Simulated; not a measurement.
# CH₃+ (singlet): from Hartree-Fock to the top rungs at distance C1–H4 = 0.985 Å, cc-pVDZ, part 2 of 2

Gaussian basis; cc-pVDZ, core rule «outside noble gas», up to 1 orbitals frozen. Earlier steps stand in the parts before.

## Step 10: CASSCF and MRCISD+Q, 6 electrons in 7 orbitals

in.yaml reads:

```yaml
crystal:
  periodic: [false, false, false]
  atoms:
    - {symbol: C, position_ang: [-0.003548, -0.006330, 0.000020]}
    - {symbol: H, position_ang: [1.089604, 0.007567, -0.000213]}
    - {symbol: H, position_ang: [-0.562160, 0.933414, -0.002782]}
    - {symbol: H, position_ang: [-0.485164, -0.865553, 0.002755]}
basis:
  gaussian: {orbitals: cc-pVDZ}
total_charge: 1
correlation: {method: fic_mrcisd_q, electrons: outside_noble_gas, active_space: {window: {electrons: 6, orbitals: 7}, shells: [{species: C, l: s, shell: 2}, {species: C, l: p, shell: 2}, {species: H, l: s, shell: 1}]}}
```

Started as:

```sh
> dft run in.yaml --threads 1 --pin off --events-out ev --progress --plain --max-ram 2393MiB
```

The program printed, cut to the lines that bear on the results:

```text
Functional definition: HF
  name "HF"
  cite "Fock, Z. Phys. 61, 126 (1930) doi:10.1007/BF01340294"
  parent pbe
[...]
515 factors; integrals over basis functions are off by at most 1.6e-7 eV
[...]
mean field -1067.40335620 eV, -39.2263498283 hartree, gradient 1.1e-6 eV, S^2 0.000000; 0 other end points of the search recorded, 0 dependent functions left out
reference -1067.40335620 eV, -39.2263498283 hartree; 4, 4 occupied and 25, 25 virtual orbitals, 515 factors
state -1069.09317360 eV, -39.2884494724 hartree
contracted CI cycle   1: correlation 0.00000000 eV, 0.0000000000 hartree, residual 1.20e1 eV
contracted CI cycle   2: correlation -1.68675289 eV, -0.0619870255 hartree, residual 2.71e0 eV
contracted CI cycle   3: correlation -1.77147276 eV, -0.0651004231 hartree, residual 6.50e-1 eV
contracted CI cycle   4: correlation -1.77650255 eV, -0.0652852645 hartree, residual 1.86e-1 eV
contracted CI cycle   5: correlation -1.77687886 eV, -0.0652990938 hartree, residual 5.11e-2 eV
contracted CI cycle   6: correlation -1.77690765 eV, -0.0653001517 hartree, residual 1.35e-2 eV
contracted CI cycle   7: correlation -1.77690943 eV, -0.0653002172 hartree, residual 3.54e-3 eV
contracted CI cycle   8: correlation -1.77690957 eV, -0.0653002224 hartree, residual 9.80e-4 eV
state -1069.09317360 eV, -39.2884494724 hartree; corrected -1070.91425256 eV, -39.3553728898 hartree
Total energy: -1070.91425256 eV, -39.3553728898 hartree
Checks for a lower state left out: starts, orbital_swaps
```

Wall time 0.91 s (1 thread of Intel Xeon Platinum 8488C, shared host).

From the report: 321 determinants; active occupations 1.98, 1.98, 1.98, 0.02, 0.02, 0.01, 0.01.

## Step 11: CASSCF and MRCISD+Q(relaxed), 6 electrons in 7 orbitals

in.yaml reads:

```yaml
crystal:
  periodic: [false, false, false]
  atoms:
    - {symbol: C, position_ang: [-0.003548, -0.006330, 0.000020]}
    - {symbol: H, position_ang: [1.089604, 0.007567, -0.000213]}
    - {symbol: H, position_ang: [-0.562160, 0.933414, -0.002782]}
    - {symbol: H, position_ang: [-0.485164, -0.865553, 0.002755]}
basis:
  gaussian: {orbitals: cc-pVDZ}
total_charge: 1
correlation: {method: fic_mrcisd_q_relaxed, electrons: outside_noble_gas, active_space: {window: {electrons: 6, orbitals: 7}, shells: [{species: C, l: s, shell: 2}, {species: C, l: p, shell: 2}, {species: H, l: s, shell: 1}]}}
```

The command is unchanged.

The program printed, cut to the lines that bear on the results:

```text
Functional definition: HF
  name "HF"
  cite "Fock, Z. Phys. 61, 126 (1930) doi:10.1007/BF01340294"
  parent pbe
[...]
515 factors; integrals over basis functions are off by at most 1.6e-7 eV
[...]
mean field -1067.40335620 eV, -39.2263498283 hartree, gradient 1.1e-6 eV, S^2 0.000000; 0 other end points of the search recorded, 0 dependent functions left out
reference -1067.40335620 eV, -39.2263498283 hartree; 4, 4 occupied and 25, 25 virtual orbitals, 515 factors
state -1069.09317360 eV, -39.2884494724 hartree
contracted CI cycle   1: correlation 0.00000000 eV, 0.0000000000 hartree, residual 1.20e1 eV
contracted CI cycle   2: correlation -1.68675289 eV, -0.0619870255 hartree, residual 2.89e0 eV
contracted CI cycle   3: correlation -1.78512779 eV, -0.0656022363 hartree, residual 1.05e0 eV
contracted CI cycle   4: correlation -1.79863597 eV, -0.0660986529 hartree, residual 5.12e-1 eV
contracted CI cycle   5: correlation -1.80194756 eV, -0.0662203514 hartree, residual 2.41e-1 eV
contracted CI cycle   6: correlation -1.80263946 eV, -0.0662457781 hartree, residual 9.45e-2 eV
contracted CI cycle   7: correlation -1.80274553 eV, -0.0662496761 hartree, residual 3.45e-2 eV
contracted CI cycle   8: correlation -1.80276059 eV, -0.0662502297 hartree, residual 1.53e-2 eV
contracted CI cycle   9: correlation -1.80276439 eV, -0.0662503693 hartree, residual 7.72e-3 eV
contracted CI cycle  10: correlation -1.80276515 eV, -0.0662503973 hartree, residual 3.02e-3 eV
contracted CI cycle  11: correlation -1.80276525 eV, -0.0662504009 hartree, residual 1.02e-3 eV
state -1069.09317360 eV, -39.2884494724 hartree; corrected -1070.94274119 eV, -39.3564198276 hartree
Total energy: -1070.94274119 eV, -39.3564198276 hartree
Checks for a lower state left out: starts, orbital_swaps
```

Wall time 1.1 s (1 thread of Intel Xeon Platinum 8488C, shared host).

From the report: 321 determinants; active occupations 1.98, 1.98, 1.98, 0.02, 0.02, 0.01, 0.01.

## Step 12: CASSCF and NEVPT2, 6 electrons in 7 orbitals

in.yaml reads:

```yaml
crystal:
  periodic: [false, false, false]
  atoms:
    - {symbol: C, position_ang: [-0.003548, -0.006330, 0.000020]}
    - {symbol: H, position_ang: [1.089604, 0.007567, -0.000213]}
    - {symbol: H, position_ang: [-0.562160, 0.933414, -0.002782]}
    - {symbol: H, position_ang: [-0.485164, -0.865553, 0.002755]}
basis:
  gaussian: {orbitals: cc-pVDZ}
total_charge: 1
correlation: {method: sc_nevpt2, electrons: outside_noble_gas, active_space: {window: {electrons: 6, orbitals: 7}, shells: [{species: C, l: s, shell: 2}, {species: C, l: p, shell: 2}, {species: H, l: s, shell: 1}]}}
```

Launched as before.

The program printed:

```text
Functional definition: HF
  name "HF"
  cite "Fock, Z. Phys. 61, 126 (1930) doi:10.1007/BF01340294"
  parent pbe
  exchange = exact_x
  correlation = 0
515 factors; integrals over basis functions are off by at most 1.6e-7 eV
mean field evaluation 1: about -1066.9549 eV, gradient 1.3e1 eV
mean field evaluation 2: about -1066.9538 eV, gradient 1.3e1 eV
mean field evaluation 4: about -1067.4021 eV, gradient 5.8e-1 eV
mean field evaluation 8: about -1067.4034 eV, gradient 4.6e-7 eV
mean field -1067.40335620 eV, -39.2263498283 hartree, gradient 1.1e-6 eV, S^2 0.000000; 0 other end points of the search recorded, 0 dependent functions left out
reference -1067.40335620 eV, -39.2263498283 hartree; 4, 4 occupied and 25, 25 virtual orbitals, 515 factors
state -1069.09317360 eV, -39.2884494724 hartree
state -1069.09317360 eV, -39.2884494724 hartree; corrected -1070.38011045 eV, -39.3357435294 hartree
Total energy: -1070.38011045 eV, -39.3357435294 hartree
Checks for a lower state left out: starts, orbital_swaps
```

Run time: 0.45 s. Hardware: 1 thread of Intel Xeon Platinum 8488C, shared host.

From the report: 321 determinants; active occupations 1.98, 1.98, 1.98, 0.02, 0.02, 0.01, 0.01.

## Step 13: Full CI

Changes to in.yaml since step 12:

```diff
@@ -10,2 +10,2 @@
 total_charge: 1
-correlation: {method: sc_nevpt2, electrons: outside_noble_gas, active_space: {window: {electrons: 6, orbitals: 7}, shells: [{species: C, l: s, shell: 2}, {species: C, l: p, shell: 2}, {species: H, l: s, shell: 1}]}}
+correlation: {method: fci, electrons: outside_noble_gas}
```

Same command.

The program printed:

```text
Functional definition: HF
  name "HF"
  cite "Fock, Z. Phys. 61, 126 (1930) doi:10.1007/BF01340294"
  parent pbe
  exchange = exact_x
  correlation = 0
515 factors; integrals over basis functions are off by at most 1.6e-7 eV
mean field evaluation 1: about -1066.9549 eV, gradient 1.3e1 eV
mean field evaluation 2: about -1066.9538 eV, gradient 1.3e1 eV
mean field evaluation 4: about -1067.4021 eV, gradient 5.8e-1 eV
mean field evaluation 8: about -1067.4034 eV, gradient 4.6e-7 eV
mean field -1067.40335620 eV, -39.2263498283 hartree, gradient 1.1e-6 eV, S^2 0.000000; 0 other end points of the search recorded, 0 dependent functions left out
1 core orbitals not correlated: weight in the atoms' cores, before any rotation towards them, 1.000 or more for the frozen orbitals, at most 0.000 for the correlated occupied ones
reference -1067.40335620 eV, -39.2263498283 hartree; 3, 3 occupied and 25, 25 virtual orbitals, 515 factors
state -1070.93043671 eV, -39.3559676464 hartree
Total energy: -1070.93043671 eV, -39.3559676464 hartree
```

Wall time 6.5 s (1 thread of Intel Xeon Platinum 8488C, shared host); peak memory 0.32 GiB.

From the report: 2,701,046 determinants, symmetry A1.

## Step 14: How many determinants matter

Natural occupations of the FCI state about the gap (report; correlated orbitals 1 to 10): 1.968, 1.963, 1.961, 0.020, 0.019, 0.018, 0.013, 0.007, 0.007, 0.006. The count of effectively unpaired electrons, Σ n²(2 − n)², is 0.02; a single determinant of this spin has 0.

## Step 15: The ladder

The yardstick is full CI for this spin, exact in this basis with these frozen cores. Rows without a time come out of other runs: HF, MP2 and CCSD of CCSD(T), CCSDT of CCSDT(Q), CASSCF and MRCISD of the multireference runs.

Differences are taken before rounding.

```
                   method  energy from the lowest RHF (meV)  from FCI (meV)    time
                      RHF                               0.0         +3527.1        
                     RMP2                           -2837.3          +689.8        
                     CISD                           -3377.2          +149.9  0.42 s
                    RCCSD                           -3469.4           +57.7        
                 RCCSD(T)                           -3516.6           +10.5  0.15 s
                  BCCD(T)                           -3516.5           +10.5  0.21 s
                   RCCSDT                           -3525.4            +1.6        
                RCCSDT(Q)                           -3526.8            +0.3   0.6 s
                  RCCSDTQ                           -3527.0             0.0   5.5 s
              CASSCF pair                            -426.7         +3100.3        
              NEVPT2 pair                           -2855.1          +672.0  0.27 s
              MRCISD pair                           -3408.3          +118.8        
            MRCISD+Q pair                           -3538.1           -11.0  0.33 s
           CASSCF valence                           -1689.8         +1837.3        
           NEVPT2 valence                           -2976.8          +550.3  0.45 s
           MRCISD valence                           -3466.7           +60.4        
         MRCISD+Q valence                           -3510.9           +16.2  0.91 s
MRCISD+Q(relaxed) valence                           -3539.4           -12.3   1.1 s
                      FCI                           -3527.1               0   6.5 s
```

Among the levels timed on like hardware and quicker than the yardstick, those that no quicker one beats, quickest first: RCCSD(T) (0.15 s, +10.5 meV); RCCSDT(Q) (0.6 s, +0.3 meV); RCCSDTQ (5.5 s, 0.0 meV). Runs this short are mostly start-up, so their order is noise.

## Step 16: What came out

This closing draws on all 2 parts.

| quantity | value |
| --- | --- |
| FCI below the RHF energy | -3.5271 eV |
| RMP2 from FCI | +689.8 meV |
| RCCSD from FCI | +57.7 meV |
| RCCSD(T) from FCI | +10.5 meV |
| RCCSDT(Q) from FCI | +0.3 meV |
| NEVPT2 pair from FCI | +672.0 meV |
| MRCISD+Q pair from FCI | -11.0 meV |
| NEVPT2 valence from FCI | +550.3 meV |
| levels within 1 kcal/mol (43 meV) | RCCSD(T), BCCD(T), RCCSDT, RCCSDT(Q), RCCSDTQ, MRCISD+Q pair, MRCISD+Q valence, MRCISD+Q(relaxed) valence |
| T1 diagnostic | 0.004 |
| effectively unpaired electrons | 0.02 |

What this shows: RCCSD(T) misses by +10.5 meV, 0.3 % of the correlation energy. MRCISD+Q pair, MRCISD+Q(relaxed) valence fall below full CI: the +Q correction isn't variational, and the cores differ from full CI's. One determinant dominates. Of the multireference levels listed MRCISD+Q pair comes nearest in total energy (-11.0 meV), which doesn't show that its space is the better one. These misses are within one basis, not against nature.
